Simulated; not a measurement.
# AlH2− (singlet): wB97M-V, B2PLYP, RKS PBE0 over a scan of the scale of all distances, 6-31++G**

How well do these functionals follow the top wave-function level for AlH2− (singlet) over a scan of the scale of all distances?

Program: an electronic-structure code, Gaussian basis. Level of theory: 6-31++G**, all electrons in the functionals, frozen cores in the correlation of double hybrids and RPA. These are calculated values, not measurements.

To be run: wB97M-V, B2PLYP, RKS PBE0, at 0.872; 1.000; 1.120; 1.307; 1.482; 1.778; 1.983; 2.376 (not every functional at every point).

17 further runs of the same task are left out: 1 for a mislabelled method, 12 that didn't finish, 4 set aside as unsound or not needed.

## (1) What is computed

The geometry derives from a PBE0/def2-TZVPD stationary point (not a proven minimum). All distances are scaled together.

3 atoms, charge -1, spin multiplicity 1.

Atoms are counted from 1 here; the program's logs count them from 0.

Bond lengths: Al1–H2 1.697 Å, Al1–H3 1.697 Å. Angles: H2–Al1–H3 93.2°.

No dispersion term is added; wB97M-V holds VV10 nonlocal correlation.

The geometry shown and the zero of energy belong to the point 1.000. The yardstick, FCI, and other wave-function levels (R restricted, U unrestricted, valence and pair active spaces) come from earlier runs.

## (2) wB97M-V, 0.872

Contents of in.yaml:

```yaml
crystal:
  periodic: [false, false, false]
  atoms:
    - {symbol: Al, position_ang: [0.000000, -0.070674, 0.000000]}
    - {symbol: H, position_ang: [0.000000, 0.945938, -1.075072]}
    - {symbol: H, position_ang: [0.000000, 0.945939, 1.075072]}
basis:
  gaussian: {orbitals: "6-31++G**"}
total_charge: -1
magnetization: {spin_polarized: true, initial_magnetization: 0}
hamiltonian: {xc: {name: wB97M-V}}
output: {orbitals: {seedname: orbitals}}
```

The run is started by

```sh
$ dft run in.yaml --threads 1 --pin off --events-out ev --progress --plain --max-ram 2393MiB
```

Log, cut to the lines that bear on the results:

```text
Functional definition: wB97M-V
  name "wB97M-V"
  cite "Mardirossian & Head-Gordon, J. Chem. Phys. 144, 214110 (2016) doi:10.1063/1.4952647"
  cite "Becke, J. Chem. Phys. 107, 8554 (1997) doi:10.1063/1.475007"
  cite "Vydrov & Van Voorhis, J. Chem. Phys. 133, 244103 (2010) doi:10.1063/1.3521275"
  # Of w^i u^j: cxij and so on, Table III.
[...]
  gx(w, u) = 1 - cx + cx01*u + cx10*w
  gss(w, u) = css00 + css04*u^4 + css10*w + css20*w^2 + css43*w^4*u^3
  gos(w, u) = cos00 + cos10*w + (cos20 + cos21*u)*w^2 + (cos60 + cos61*u)*w^6
[...]
      + integral(e_c_pw_mod_opposite_spin*gos(b97_w_opposite, b97_u_opposite)) + vv10(b, c)
295 factors; integrals over basis functions are off by at most 6.6e-4 eV
98 factors; integrals over basis functions are off by at most 6.3e-5 eV
[...]
mean field -6626.86392427 eV, -243.5327573673 hartree, gradient 8.1e-6 eV, S^2 0.000000; 1 other end points of the search recorded, 0 dependent functions left out
reference -6626.86396027 eV, -243.5327586900 hartree; 8, 8 occupied and 27, 27 virtual orbitals, 295 factors
Total energy: -6626.86396027 eV, -243.5327586900 hartree
```

Wall time 3.4 s (1 thread of Arm Neoverse V1, shared host).

From the report: ⟨S²⟩ of the determinant 0.000 (pure singlet: 0.00).

## (3) wB97M-V, 1.000

Contents of in.yaml:

```yaml
crystal:
  periodic: [false, false, false]
  atoms:
    - {symbol: Al, position_ang: [0.000000, -0.081048, 0.000000]}
    - {symbol: H, position_ang: [0.000000, 1.084792, -1.232881]}
    - {symbol: H, position_ang: [0.000000, 1.084792, 1.232880]}
basis:
  gaussian: {orbitals: "6-31++G**"}
total_charge: -1
magnetization: {spin_polarized: true, initial_magnetization: 0}
hamiltonian: {xc: {name: wB97M-V}}
output: {forces: true, orbitals: {seedname: orbitals}}
```

The command is unchanged.

Log, cut to the lines that bear on the results:

```text
Functional definition: wB97M-V
  name "wB97M-V"
  cite "Mardirossian & Head-Gordon, J. Chem. Phys. 144, 214110 (2016) doi:10.1063/1.4952647"
  cite "Becke, J. Chem. Phys. 107, 8554 (1997) doi:10.1063/1.475007"
  cite "Vydrov & Van Voorhis, J. Chem. Phys. 133, 244103 (2010) doi:10.1063/1.3521275"
  # Of w^i u^j: cxij and so on, Table III.
[...]
  gx(w, u) = 1 - cx + cx01*u + cx10*w
[...]
reference -6627.40399460 eV, -243.5526045857 hartree; 8, 8 occupied and 27, 27 virtual orbitals, 295 factors
Total energy: -6627.40399460 eV, -243.5526045857 hartree
Atom 0 at     0.000000    -0.081048     0.000000 Å, force     0.000000    -0.030133     0.000000 eV/Å
Atom 1 at     0.000000     1.084792    -1.232881 Å, force     0.000000     0.015067    -0.050717 eV/Å
Atom 2 at     0.000000     1.084792     1.232880 Å, force    -0.000000     0.015067     0.050717 eV/Å
Dipole moment:    -0.000000     0.093871    -0.000000 e Å
```

Wall time 3.4 s (1 thread of Arm Neoverse V1, shared host).

From the report: ⟨S²⟩ of the determinant 0.000 (pure singlet: 0.00).

## (4) wB97M-V, 1.120

Contents of in.yaml:

```yaml
crystal:
  periodic: [false, false, false]
  atoms:
    - {symbol: Al, position_ang: [0.000000, -0.090774, 0.000000]}
    - {symbol: H, position_ang: [0.000000, 1.214967, -1.380827]}
    - {symbol: H, position_ang: [0.000000, 1.214968, 1.380826]}
basis:
  gaussian: {orbitals: "6-31++G**"}
total_charge: -1
magnetization: {spin_polarized: true, initial_magnetization: 0}
hamiltonian: {xc: {name: wB97M-V}}
output: {forces: true, orbitals: {seedname: orbitals}}
```

The command is unchanged.

Log:

```text
Functional definition: wB97M-V
  name "wB97M-V"
  cite "Mardirossian & Head-Gordon, J. Chem. Phys. 144, 214110 (2016) doi:10.1063/1.4952647"
  cite "Becke, J. Chem. Phys. 107, 8554 (1997) doi:10.1063/1.475007"
  cite "Vydrov & Van Voorhis, J. Chem. Phys. 133, 244103 (2010) doi:10.1063/1.3521275"
  # Of w^i u^j: cxij and so on, Table III.
  parameter omega = 0.3/bohr
  parameter cx = 0.15
  parameter cx01 = 1.007
  parameter cx10 = 0.259
  parameter css00 = 0.443
  parameter css04 = -1.437
  parameter css10 = -4.535
  parameter css20 = -3.390
  parameter css43 = 4.278
  parameter cos00 = 1.000
  parameter cos10 = 1.358
  parameter cos20 = 2.924
  parameter cos21 = -8.812
  parameter cos60 = -1.390
  parameter cos61 = 9.142
  parameter b = 6.0
  parameter c = 0.01
  gx(w, u) = 1 - cx + cx01*u + cx10*w
  gss(w, u) = css00 + css04*u^4 + css10*w + css20*w^2 + css43*w^4*u^3
  gos(w, u) = cos00 + cos10*w + (cos20 + cos21*u)*w^2 + (cos60 + cos61*u)*w^6
  exchange = spin_sum(e_x_unif_sr(omega)*gx(b97_w, b97_u_x)) + cx*exact_x_sr(omega) + exact_x_lr(omega)
  correlation = spin_sum(e_c_pw_mod_same_spin*gss(b97_w, b97_u_same))
      + integral(e_c_pw_mod_opposite_spin*gos(b97_w_opposite, b97_u_opposite)) + vv10(b, c)
293 factors; integrals over basis functions are off by at most 1.0e-3 eV
98 factors; integrals over basis functions are off by at most 2.3e-4 eV
mean field evaluation 1: about -6626.7295 eV, gradient 5.8e0 eV
mean field evaluation 2: about -6627.1368 eV, gradient 1.6e0 eV
mean field evaluation 4: about -6627.1778 eV, gradient 1.3e-1 eV
mean field evaluation 8: about -6627.1779 eV, gradient 7.0e-3 eV
mean field evaluation 16: about -6626.3975 eV, gradient 2.7e0 eV
mean field -6627.17793960 eV, -243.5442972179 hartree, gradient 3.7e-5 eV, S^2 0.000000; 1 other end points of the search recorded, 0 dependent functions left out
the calculation of the forces begins
reference -6627.17797830 eV, -243.5442986399 hartree; 8, 8 occupied and 27, 27 virtual orbitals, 293 factors
Total energy: -6627.17797830 eV, -243.5442986399 hartree
Atom 0 at     0.000000    -0.090774     0.000000 Å, force    -0.000000     1.330900    -0.000000 eV/Å
Atom 1 at     0.000000     1.214967    -1.380827 Å, force     0.000000    -0.665450     0.735877 eV/Å
Atom 2 at     0.000000     1.214968     1.380826 Å, force    -0.000000    -0.665450    -0.735876 eV/Å
Dipole moment:     0.000000    -0.296597     0.000000 e Å
```

Run time: 3.1 s. Hardware: 1 thread of Arm Neoverse V1, shared host.

From the report: ⟨S²⟩ of the determinant 0.000 (pure singlet: 0.00).

From 1.000: +21.8 kJ/mol.

## (5) wB97M-V, 1.307

Contents of in.yaml:

```yaml
crystal:
  periodic: [false, false, false]
  atoms:
    - {symbol: Al, position_ang: [0.000000, -0.105930, 0.000000]}
    - {symbol: H, position_ang: [0.000000, 1.417823, -1.611375]}
    - {symbol: H, position_ang: [0.000000, 1.417824, 1.611374]}
basis:
  gaussian: {orbitals: "6-31++G**"}
total_charge: -1
magnetization: {spin_polarized: true, initial_magnetization: 0}
hamiltonian: {xc: {name: wB97M-V}}
output: {orbitals: {seedname: orbitals}}
```

Same command.

Log:

```text
Functional definition: wB97M-V
  name "wB97M-V"
  cite "Mardirossian & Head-Gordon, J. Chem. Phys. 144, 214110 (2016) doi:10.1063/1.4952647"
  cite "Becke, J. Chem. Phys. 107, 8554 (1997) doi:10.1063/1.475007"
  cite "Vydrov & Van Voorhis, J. Chem. Phys. 133, 244103 (2010) doi:10.1063/1.3521275"
  # Of w^i u^j: cxij and so on, Table III.
  parameter omega = 0.3/bohr
  parameter cx = 0.15
  parameter cx01 = 1.007
  parameter cx10 = 0.259
  parameter css00 = 0.443
  parameter css04 = -1.437
  parameter css10 = -4.535
  parameter css20 = -3.390
  parameter css43 = 4.278
  parameter cos00 = 1.000
  parameter cos10 = 1.358
  parameter cos20 = 2.924
  parameter cos21 = -8.812
  parameter cos60 = -1.390
  parameter cos61 = 9.142
  parameter b = 6.0
  parameter c = 0.01
  gx(w, u) = 1 - cx + cx01*u + cx10*w
  gss(w, u) = css00 + css04*u^4 + css10*w + css20*w^2 + css43*w^4*u^3
  gos(w, u) = cos00 + cos10*w + (cos20 + cos21*u)*w^2 + (cos60 + cos61*u)*w^6
  exchange = spin_sum(e_x_unif_sr(omega)*gx(b97_w, b97_u_x)) + cx*exact_x_sr(omega) + exact_x_lr(omega)
  correlation = spin_sum(e_c_pw_mod_same_spin*gss(b97_w, b97_u_same))
      + integral(e_c_pw_mod_opposite_spin*gos(b97_w_opposite, b97_u_opposite)) + vv10(b, c)
291 factors; integrals over basis functions are off by at most 7.4e-4 eV
98 factors; integrals over basis functions are off by at most 4.5e-4 eV
mean field evaluation 1: about -6625.6089 eV, gradient 7.3e0 eV
mean field evaluation 2: about -6626.3085 eV, gradient 2.4e0 eV
mean field evaluation 4: about -6626.3770 eV, gradient 1.2e-1 eV
mean field evaluation 8: about -6626.3750 eV, gradient 7.2e-3 eV
mean field evaluation 16: about -6625.4138 eV, gradient 3.1e0 eV
mean field -6626.37495707 eV, -243.5147881539 hartree, gradient 2.1e-5 eV, S^2 0.000000; 1 other end points of the search recorded, 0 dependent functions left out
reference -6626.37499774 eV, -243.5147896488 hartree; 8, 8 occupied and 27, 27 virtual orbitals, 291 factors
Total energy: -6626.37499774 eV, -243.5147896488 hartree
```

Wall time 2.6 s (1 thread of Arm Neoverse V1, shared host).

From the report: ⟨S²⟩ of the determinant 0.000 (pure singlet: 0.00).

From 1.000: +99.3 kJ/mol.

## (6) wB97M-V, 1.482

Contents of in.yaml:

```yaml
crystal:
  periodic: [false, false, false]
  atoms:
    - {symbol: Al, position_ang: [0.000000, -0.120114, 0.000000]}
    - {symbol: H, position_ang: [0.000000, 1.607661, -1.827129]}
    - {symbol: H, position_ang: [0.000000, 1.607662, 1.827128]}
basis:
  gaussian: {orbitals: "6-31++G**"}
total_charge: -1
hamiltonian: {xc: {name: wB97M-V}}
output: {orbitals: {seedname: orbitals}}
```

Same command.

Log:

```text
Functional definition: wB97M-V
  name "wB97M-V"
  cite "Mardirossian & Head-Gordon, J. Chem. Phys. 144, 214110 (2016) doi:10.1063/1.4952647"
  cite "Becke, J. Chem. Phys. 107, 8554 (1997) doi:10.1063/1.475007"
  cite "Vydrov & Van Voorhis, J. Chem. Phys. 133, 244103 (2010) doi:10.1063/1.3521275"
  # Of w^i u^j: cxij and so on, Table III.
  parameter omega = 0.3/bohr
  parameter cx = 0.15
  parameter cx01 = 1.007
  parameter cx10 = 0.259
  parameter css00 = 0.443
  parameter css04 = -1.437
  parameter css10 = -4.535
  parameter css20 = -3.390
  parameter css43 = 4.278
  parameter cos00 = 1.000
  parameter cos10 = 1.358
  parameter cos20 = 2.924
  parameter cos21 = -8.812
  parameter cos60 = -1.390
  parameter cos61 = 9.142
  parameter b = 6.0
  parameter c = 0.01
  gx(w, u) = 1 - cx + cx01*u + cx10*w
  gss(w, u) = css00 + css04*u^4 + css10*w + css20*w^2 + css43*w^4*u^3
  gos(w, u) = cos00 + cos10*w + (cos20 + cos21*u)*w^2 + (cos60 + cos61*u)*w^6
  exchange = spin_sum(e_x_unif_sr(omega)*gx(b97_w, b97_u_x)) + cx*exact_x_sr(omega) + exact_x_lr(omega)
  correlation = spin_sum(e_c_pw_mod_same_spin*gss(b97_w, b97_u_same))
      + integral(e_c_pw_mod_opposite_spin*gos(b97_w_opposite, b97_u_opposite)) + vv10(b, c)
353 factors; their error is unknown
98 factors; integrals over basis functions are off by at most 7.4e-4 eV
mean field evaluation 1: about -6624.3492 eV, gradient 1.2e1 eV
mean field evaluation 2: about -6625.4044 eV, gradient 4.9e0 eV
mean field evaluation 4: about -6625.5323 eV, gradient 1.6e-1 eV
mean field evaluation 8: about -6625.5545 eV, gradient 1.7e-2 eV
mean field evaluation 16: about -6625.5546 eV, gradient 2.2e-5 eV
mean field -6625.55455255 eV, -243.4846388440 hartree, gradient 2.2e-5 eV, S^2 0.000000; 0 other end points of the search recorded, 0 dependent functions left out
reference -6625.55459672 eV, -243.4846404674 hartree; 8, 8 occupied and 27, 27 virtual orbitals, 353 factors
Total energy: -6625.55459672 eV, -243.4846404674 hartree
```

Run time: 2 s. Hardware: 1 thread of Arm Neoverse V1, shared host.

From 1.000: +178.4 kJ/mol.

## (7) wB97M-V, 1.778

Contents of in.yaml:

```yaml
crystal:
  periodic: [false, false, false]
  atoms:
    - {symbol: Al, position_ang: [0.000000, -0.144104, 0.000000]}
    - {symbol: H, position_ang: [0.000000, 1.928760, -2.192062]}
    - {symbol: H, position_ang: [0.000000, 1.928761, 2.192061]}
basis:
  gaussian: {orbitals: "6-31++G**"}
total_charge: -1
magnetization: {spin_polarized: true, initial_magnetization: 0}
hamiltonian: {xc: {name: wB97M-V}}
output: {forces: true, orbitals: {seedname: orbitals}}
```

Same command.

Log:

```text
Functional definition: wB97M-V
  name "wB97M-V"
  cite "Mardirossian & Head-Gordon, J. Chem. Phys. 144, 214110 (2016) doi:10.1063/1.4952647"
  cite "Becke, J. Chem. Phys. 107, 8554 (1997) doi:10.1063/1.475007"
  cite "Vydrov & Van Voorhis, J. Chem. Phys. 133, 244103 (2010) doi:10.1063/1.3521275"
  # Of w^i u^j: cxij and so on, Table III.
  parameter omega = 0.3/bohr
  parameter cx = 0.15
  parameter cx01 = 1.007
  parameter cx10 = 0.259
  parameter css00 = 0.443
  parameter css04 = -1.437
  parameter css10 = -4.535
  parameter css20 = -3.390
  parameter css43 = 4.278
  parameter cos00 = 1.000
  parameter cos10 = 1.358
  parameter cos20 = 2.924
  parameter cos21 = -8.812
  parameter cos60 = -1.390
  parameter cos61 = 9.142
  parameter b = 6.0
  parameter c = 0.01
  gx(w, u) = 1 - cx + cx01*u + cx10*w
  gss(w, u) = css00 + css04*u^4 + css10*w + css20*w^2 + css43*w^4*u^3
  gos(w, u) = cos00 + cos10*w + (cos20 + cos21*u)*w^2 + (cos60 + cos61*u)*w^6
  exchange = spin_sum(e_x_unif_sr(omega)*gx(b97_w, b97_u_x)) + cx*exact_x_sr(omega) + exact_x_lr(omega)
  correlation = spin_sum(e_c_pw_mod_same_spin*gss(b97_w, b97_u_same))
      + integral(e_c_pw_mod_opposite_spin*gos(b97_w_opposite, b97_u_opposite)) + vv10(b, c)
291 factors; integrals over basis functions are off by at most 4.9e-4 eV
98 factors; integrals over basis functions are off by at most 1.4e-3 eV
mean field evaluation 1: about -6622.4629 eV, gradient 1.0e1 eV
mean field evaluation 2: about -6624.0006 eV, gradient 5.2e0 eV
mean field evaluation 4: about -6624.3377 eV, gradient 1.1e-1 eV
mean field evaluation 8: about -6624.3348 eV, gradient 9.4e-3 eV
mean field evaluation 16: about -6623.4392 eV, gradient 3.8e0 eV
mean field -6624.33479871 eV, -243.4398137171 hartree, gradient 1.2e-5 eV, S^2 0.000000; 2 other end points of the search recorded, 0 dependent functions left out
the calculation of the forces begins
reference -6624.33484099 eV, -243.4398152711 hartree; 8, 8 occupied and 27, 27 virtual orbitals, 291 factors
Total energy: -6624.33484099 eV, -243.4398152711 hartree
Atom 0 at     0.000000    -0.144104     0.000000 Å, force    -0.000000     1.681285    -0.000000 eV/Å
Atom 1 at     0.000000     1.928760    -2.192062 Å, force     0.000000    -0.840642     0.702040 eV/Å
Atom 2 at     0.000000     1.928761     2.192061 Å, force    -0.000000    -0.840643    -0.702040 eV/Å
Dipole moment:     0.000000    -2.192510     0.000001 e Å
```

It took 3.9 s on 1 thread of Arm Neoverse V1, shared host.

From the report: ⟨S²⟩ of the determinant 0.000 (pure singlet: 0.00).

From 1.000: +296.1 kJ/mol.

[end of part 1 of 3]
